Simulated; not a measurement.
**BSiH (singlet): correlated methods under varied settings at scale of all distances = 1.126**

Aim: run BSiH (singlet) at one geometry under a spread of methods and options, and see what each costs and gives.

Method: the settings change from run to run; program: unnamed code, Gaussian basis.

21 further runs of the same task are left out: 1 for a mislabelled method, 1 for a known fault of the program, 18 that didn't finish, 1 set aside as unsound or not needed.

### Step 1. The system

The geometry derives from a PBE0/def2-TZVP stationary point (not a proven minimum). All distances are scaled together.

3 atoms, charge 0, spin multiplicity 1.

Atoms are counted from 1 here; the program's logs count them from 0.

Bond lengths: Si1–H3 1.707 Å.

### Step 2. HF/def2-TZVP

Input file in.yaml:

```yaml
crystal:
  periodic: [false, false, false]
  atoms:
    - {symbol: Si, position_ang: [0.000000, 0.000000, 0.196183]}
    - {symbol: B, position_ang: [0.000000, 0.000000, -2.099231]}
    - {symbol: H, position_ang: [0.000000, 0.000000, 1.903047]}
basis:
  gaussian: {orbitals: def2-TZVP, fitting: {mean_field: def2-universal-jkfit}}
magnetization: {spin_polarized: false}
hamiltonian: {xc: hf}
accuracy: high
output: {orbitals: {seedname: orbitals}}
```

Command:

```bash
> dft run in.yaml --threads 1 --pin off --events-out ev --progress --plain --max-ram 2393MiB
```

What it wrote:

```text
Functional definition: HF
  name "HF"
  cite "Fock, Z. Phys. 61, 126 (1930) doi:10.1007/BF01340294"
  parent pbe
  exchange = exact_x
  correlation = 0
221 factors; integrals over basis functions are off by at most 8.0e-1 eV
mean field evaluation 1: about -8541.8632 eV, gradient 8.2e0 eV
mean field evaluation 2: about -8542.3076 eV, gradient 4.9e0 eV
mean field evaluation 4: about -8542.4469 eV, gradient 4.9e-1 eV
mean field evaluation 8: about -8542.4532 eV, gradient 1.1e-8 eV
mean field evaluation 16: about -8542.4205 eV, gradient 1.6e0 eV
mean field -8542.45322955 eV, -313.9293659033 hartree, gradient 1.1e-8 eV, S^2 0.000000; 0 other end points of the search recorded, 0 dependent functions left out
reference -8542.45322955 eV, -313.9293659033 hartree; 10, 10 occupied and 64, 64 virtual orbitals, 221 factors
Total energy: -8542.45322955 eV, -313.9293659033 hartree
```

Run time: 0.27 s. Hardware: 1 thread of Arm Neoverse V1, shared host.

### Step 3. MRCISD+Q(4,3)/6-31G

Input file in.yaml:

```yaml
crystal:
  periodic: [false, false, false]
  atoms:
    - {symbol: Si, position_ang: [0.000000, 0.000000, 0.196183]}
    - {symbol: B, position_ang: [0.000000, 0.000000, -2.099231]}
    - {symbol: H, position_ang: [0.000000, 0.000000, 1.903047]}
basis:
  gaussian: {orbitals: 6-31G}
correlation: {method: fic_mrcisd_q, electrons: outside_noble_gas, active_space: {window: {electrons: 4, orbitals: 3}}}
accuracy: high
```

The command is unchanged.

What it wrote:

```text
Functional definition: HF
  name "HF"
  cite "Fock, Z. Phys. 61, 126 (1930) doi:10.1007/BF01340294"
  parent pbe
  exchange = exact_x
  correlation = 0
508 factors; integrals over basis functions are off by at most 3.7e-9 eV
mean field evaluation 1: about -8540.4045 eV, gradient 9.4e0 eV
mean field evaluation 2: about -8540.4057 eV, gradient 9.4e0 eV
mean field evaluation 4: about -8541.1145 eV, gradient 1.2e0 eV
mean field evaluation 8: about -8541.1383 eV, gradient 6.2e-3 eV
mean field evaluation 16: about -8540.8460 eV, gradient 6.2e0 eV
mean field -8541.13826265 eV, -313.8810417609 hartree, gradient 1.5e-8 eV, S^2 0.000000; 2 other end points of the search recorded, 0 dependent functions left out; unrestricted orbitals would lower it
reference -8541.13826265 eV, -313.8810417609 hartree; 10, 10 occupied and 14, 14 virtual orbitals, 508 factors
state -8541.95241694 eV, -313.9109613791 hartree
contracted CI cycle   1: correlation 0.00000000 eV, 0.0000000000 hartree, residual 8.99e0 eV
contracted CI cycle   2: correlation -2.48487615 eV, -0.0913175143 hartree, residual 2.55e0 eV
contracted CI cycle   3: correlation -2.71721927 eV, -0.0998559664 hartree, residual 1.15e0 eV
contracted CI cycle   4: correlation -2.76371170 eV, -0.1015645315 hartree, residual 5.49e-1 eV
contracted CI cycle   5: correlation -2.77444605 eV, -0.1019590117 hartree, residual 2.55e-1 eV
contracted CI cycle   6: correlation -2.77662646 eV, -0.1020391402 hartree, residual 1.13e-1 eV
contracted CI cycle   7: correlation -2.77711657 eV, -0.1020571515 hartree, residual 6.24e-2 eV
contracted CI cycle   8: correlation -2.77728909 eV, -0.1020634916 hartree, residual 3.99e-2 eV
contracted CI cycle   9: correlation -2.77735791 eV, -0.1020660207 hartree, residual 2.21e-2 eV
contracted CI cycle  10: correlation -2.77737733 eV, -0.1020667344 hartree, residual 1.23e-2 eV
contracted CI cycle  11: correlation -2.77738440 eV, -0.1020669940 hartree, residual 8.16e-3 eV
contracted CI cycle  12: correlation -2.77738824 eV, -0.1020671351 hartree, residual 6.20e-3 eV
contracted CI cycle  13: correlation -2.77739014 eV, -0.1020672049 hartree, residual 4.14e-3 eV
contracted CI cycle  14: correlation -2.77739071 eV, -0.1020672260 hartree, residual 1.86e-3 eV
contracted CI cycle  15: correlation -2.77739081 eV, -0.1020672298 hartree, residual 6.78e-4 eV
contracted CI cycle  16: correlation -2.77739083 eV, -0.1020672303 hartree, residual 2.49e-4 eV
contracted CI cycle  17: correlation -2.77739083 eV, -0.1020672304 hartree, residual 1.01e-4 eV
contracted CI cycle  18: correlation -2.77739083 eV, -0.1020672304 hartree, residual 4.54e-5 eV
contracted CI cycle  19: correlation -2.77739083 eV, -0.1020672304 hartree, residual 1.85e-5 eV
contracted CI cycle  20: correlation -2.77739083 eV, -0.1020672304 hartree, residual 6.61e-6 eV
contracted CI cycle  21: correlation -2.77739083 eV, -0.1020672304 hartree, residual 2.37e-6 eV
contracted CI cycle  22: correlation -2.77739083 eV, -0.1020672304 hartree, residual 9.93e-7 eV
contracted CI cycle  23: correlation -2.77739083 eV, -0.1020672304 hartree, residual 4.15e-7 eV
state -8541.95241694 eV, -313.9109613791 hartree; corrected -8545.09491550 eV, -314.0264460713 hartree
Total energy: -8545.09491550 eV, -314.0264460713 hartree
```

It took 0.84 s on 1 thread of Arm Neoverse V1, shared host.

From the report: 5 determinants; active occupations 1.98, 1.82, 0.20.

### Step 4. CISD/def2-TZVP

Input file in.yaml:

```yaml
crystal:
  periodic: [false, false, false]
  atoms:
    - {symbol: Si, position_ang: [0.000000, 0.000000, 0.196183]}
    - {symbol: B, position_ang: [0.000000, 0.000000, -2.099231]}
    - {symbol: H, position_ang: [0.000000, 0.000000, 1.903047]}
basis:
  gaussian: {orbitals: def2-TZVP, point_charges: [{charge: 1.00, position_ang: [4.503, 0.453, -0.126]}]}
correlation: {active_space: {ras: {orbitals: [4, 0, 64], electrons: 8, max_holes: 2, max_particles: 2}, fixed_orbitals: true}}
```

Same command.

What it wrote:

```text
Functional definition: HF
  name "HF"
  cite "Fock, Z. Phys. 61, 126 (1930) doi:10.1007/BF01340294"
  parent pbe
  exchange = exact_x
  correlation = 0
465 factors; integrals over basis functions are off by at most 1.2e-3 eV
mean field evaluation 1: about -8542.1367 eV, gradient 9.0e0 eV
mean field evaluation 2: about -8542.1343 eV, gradient 9.0e0 eV
mean field evaluation 4: about -8542.7782 eV, gradient 1.6e0 eV
mean field evaluation 8: about -8542.8116 eV, gradient 1.8e-1 eV
mean field evaluation 16: about -8542.8130 eV, gradient 2.1e-6 eV
mean field evaluation 32: about -8542.2959 eV, gradient 3.5e-3 eV
mean field -8542.81297926 eV, -313.9425864610 hartree, gradient 2.1e-6 eV, S^2 0.000000; 6 other end points of the search recorded, 0 dependent functions left out
reference -8542.81297926 eV, -313.9425864610 hartree; 10, 10 occupied and 64, 64 virtual orbitals, 465 factors
state -8548.14928718 eV, -314.1386921603 hartree
Total energy: -8548.14928718 eV, -314.1386921603 hartree
```

Wall time 3.8 s (1 thread of Arm Neoverse V1, shared host); peak memory 0.26 GiB.

From the report: 90,241 determinants.

### Step 5. NEVPT2(6,3)/6-31G

Input file in.yaml:

```yaml
crystal:
  periodic: [false, false, false]
  atoms:
    - {symbol: Si, position_ang: [0.000000, 0.000000, 0.196183]}
    - {symbol: B, position_ang: [0.000000, 0.000000, -2.099231]}
    - {symbol: H, position_ang: [0.000000, 0.000000, 1.903047]}
basis:
  gaussian: {orbitals: 6-31G}
correlation: {method: sc_nevpt2, electrons: outside_noble_gas, active_space: {window: {electrons: 6, orbitals: 3}}}
accuracy: high
```

Launched as before.

What it wrote:

```text
Functional definition: HF
  name "HF"
  cite "Fock, Z. Phys. 61, 126 (1930) doi:10.1007/BF01340294"
  parent pbe
  exchange = exact_x
  correlation = 0
508 factors; integrals over basis functions are off by at most 3.7e-9 eV
mean field evaluation 1: about -8540.4045 eV, gradient 9.4e0 eV
mean field evaluation 2: about -8540.4057 eV, gradient 9.4e0 eV
mean field evaluation 4: about -8541.1145 eV, gradient 1.2e0 eV
mean field evaluation 8: about -8541.1383 eV, gradient 6.2e-3 eV
mean field evaluation 16: about -8540.8460 eV, gradient 6.2e0 eV
mean field -8541.13826265 eV, -313.8810417609 hartree, gradient 1.5e-8 eV, S^2 0.000000; 2 other end points of the search recorded, 0 dependent functions left out; unrestricted orbitals would lower it
reference -8541.13826265 eV, -313.8810417609 hartree; 10, 10 occupied and 14, 14 virtual orbitals, 508 factors
state -8541.13826265 eV, -313.8810417609 hartree
state -8541.13826265 eV, -313.8810417609 hartree; corrected -8543.27994561 eV, -313.9597471581 hartree
WARN: 3 active orbitals are nearly empty or full. The corrections depend on them more than the energy does, and are more stable in an active space without them
Total energy: -8543.27994561 eV, -313.9597471581 hartree
```

Wall time 0.45 s (1 thread of Arm Neoverse V1, shared host).

From the report: 1 determinant; active occupations 2.00, 2.00, 2.00. The report marks this result as in doubt.

### Step 6. CCSDT(Q)/B on RHF/6-31G

Changes to in.yaml since step 5:

```diff
@@ -8,3 +8,4 @@
   gaussian: {orbitals: 6-31G}
-correlation: {method: sc_nevpt2, electrons: outside_noble_gas, active_space: {window: {electrons: 6, orbitals: 3}}}
-accuracy: high
+magnetization: {spin_polarized: false}
+hamiltonian: {pseudopotentials: {relativity: scalar}}
+correlation: {method: ccsdt_q_b, electrons: valence}
```

The command is unchanged.

What it wrote:

```text
Functional definition: HF
  name "HF"
  cite "Fock, Z. Phys. 61, 126 (1930) doi:10.1007/BF01340294"
  parent pbe
  exchange = exact_x
  correlation = 0
498 factors; integrals over basis functions are off by at most 9.5e-8 eV
mean field evaluation 1: about -8555.4146 eV, gradient 9.4e0 eV
mean field evaluation 2: about -8555.4156 eV, gradient 9.4e0 eV
mean field evaluation 4: about -8556.1261 eV, gradient 1.2e0 eV
mean field evaluation 8: about -8556.1493 eV, gradient 6.1e-3 eV
mean field evaluation 16: about -8556.1249 eV, gradient 1.2e0 eV
mean field evaluation 32: about -8556.1437 eV, gradient 8.0e-1 eV
mean field -8556.14933193 eV, -314.4326883820 hartree, gradient 1.4e-6 eV, S^2 0.000000; 2 other end points of the search recorded, 0 dependent functions left out; unrestricted orbitals would lower it
mean field evaluation 64: about -8556.1465 eV, gradient 9.3e0 eV
6 core orbitals not correlated: weight in the atoms' cores, before any rotation towards them, 1.000 or more for the frozen orbitals, at most 0.000 for the correlated occupied ones
reference -8556.14933193 eV, -314.4326883820 hartree; 4, 4 occupied and 14, 14 virtual orbitals, 498 factors
second order -2.60779795 eV of doubles, -0.00000000 eV of singles
cycle   1  -3.10399033 eV  change   -5.0e-1 eV  update   1.4e-1
cycle   2  -3.49477680 eV  change   -3.9e-1 eV  update   8.3e-2
cycle   3  -3.89659907 eV  change   -4.0e-1 eV  update   5.5e-2
cycle   4  -3.89903522 eV  change   -2.4e-3 eV  update   2.1e-2
cycle   5  -3.91201884 eV  change   -1.3e-2 eV  update   1.3e-2
cycle   6  -3.92644767 eV  change   -1.4e-2 eV  update   8.0e-3
cycle   7  -3.92202226 eV  change    4.4e-3 eV  update   6.3e-3
cycle   8  -3.91866095 eV  change    3.4e-3 eV  update   5.6e-3
cycle   9  -3.92143230 eV  change   -2.8e-3 eV  update   5.4e-3
cycle  10  -3.92733082 eV  change   -5.9e-3 eV  update   5.2e-3
cycle  11  -3.93159302 eV  change   -4.3e-3 eV  update   4.7e-3
cycle  12  -3.94173989 eV  change   -1.0e-2 eV  update   3.6e-3
cycle  13  -3.94318478 eV  change   -1.4e-3 eV  update   2.6e-3
cycle  14  -3.94743834 eV  change   -4.3e-3 eV  update   2.0e-3
cycle  15  -3.95026022 eV  change   -2.8e-3 eV  update   1.1e-3
cycle  16  -3.95035926 eV  change   -9.9e-5 eV  update   6.2e-4
cycle  17  -3.95056189 eV  change   -2.0e-4 eV  update   2.6e-4
cycle  18  -3.95051842 eV  change    4.3e-5 eV  update   1.2e-4
cycle  19  -3.95053713 eV  change   -1.9e-5 eV  update   8.1e-5
cycle  20  -3.95058460 eV  change   -4.7e-5 eV  update   4.0e-5
cycle  21  -3.95061300 eV  change   -2.8e-5 eV  update   2.3e-5
cycle  22  -3.95060582 eV  change    7.2e-6 eV  update   1.3e-5
cycle  23  -3.95061560 eV  change   -9.8e-6 eV  update   1.0e-5
cycle  24  -3.95061246 eV  change    3.1e-6 eV  update   8.2e-6
cycle  25  -3.95061773 eV  change   -5.3e-6 eV  update   6.1e-6
cycle  26  -3.95062481 eV  change   -7.1e-6 eV  update   5.1e-6
cycle  27  -3.95063053 eV  change   -5.7e-6 eV  update   4.1e-6
cycle  28  -3.95063539 eV  change   -4.9e-6 eV  update   3.4e-6
cycle  29  -3.95063795 eV  change   -2.6e-6 eV  update   2.7e-6
cycle  30  -3.95063802 eV  change   -7.3e-8 eV  update   2.1e-6
cycle  31  -3.95064041 eV  change   -2.4e-6 eV  update   1.5e-6
cycle  32  -3.95064289 eV  change   -2.5e-6 eV  update   7.9e-7
cycle  33  -3.95064417 eV  change   -1.3e-6 eV  update   4.7e-7
cycle  34  -3.95064474 eV  change   -5.7e-7 eV  update   3.1e-7
perturbative correction -0.04409910 eV, -0.0016206121 hartree
Total energy: -8560.14407577 eV, -314.5794925104 hartree
Relativity: scalar
```

Run time: 1.1 s. Hardware: 1 thread of Arm Neoverse V1, shared host.

From the report: correlation -3.9947 eV; T1 0.052; largest double amplitude 0.48.

(Continued in part 2 of 2.)
